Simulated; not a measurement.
System: chalcopyrite CuGaS2. Method: PBEsol (plane waves, PAW).

Numerical settings: plane-wave cutoff 520 eV, 10×10×10 k mesh, Fermi–Dirac smearing 0.01 eV, no spin polarisation, scalar-relativistic PAW data made under PBE.

Shape and atoms are relaxed at each volume.

The direct gap at Γ against volume; x = 100 ln(V/18.268 Å³). One gap is withheld.

| V (Å³/atom) | x | gap (eV) |
|---|---|---|
| 17.538 | -4.08 | 1.017 |
| 17.903 | -2.02 | 0.908 |
| 18.268 | 0.00 | 0.804 |
| 18.634 | 1.98 | 0.705 |
| 18.999 | 3.92 | ? |

Problem. Fit a straight line to the rows shown, give the volume deformation potential and predict the withheld gap.

Solution. Means of the 4 rows: x̄ = -1.030, ȳ = 0.8585 eV. Σ(x − x̄)(y − ȳ) = -1.0506 and Σ(x − x̄)² = 20.404, so the slope is -0.0515 eV per unit of x, and dE_g/d ln V = -5.1 eV. At x = 3.92: 0.8585 + (-0.0515) × (3.92 − (-1.030)) = 0.604 eV. The run gives 0.610 eV, 0.006 eV above the line, as the curve bends the same way over all rows.

Measured, for comparison: band gap 2.5 eV (temperature not stated, no zero-point or thermal correction, direct or pseudo-direct at Γ; as tabulated in Ghosh et al. (2024), arXiv:2401.16805).

Spin–orbit coupling is not included.

Note: the bulk modulus comes from volumes at which shape and atoms were relaxed.

The program is a code for electronic structure.
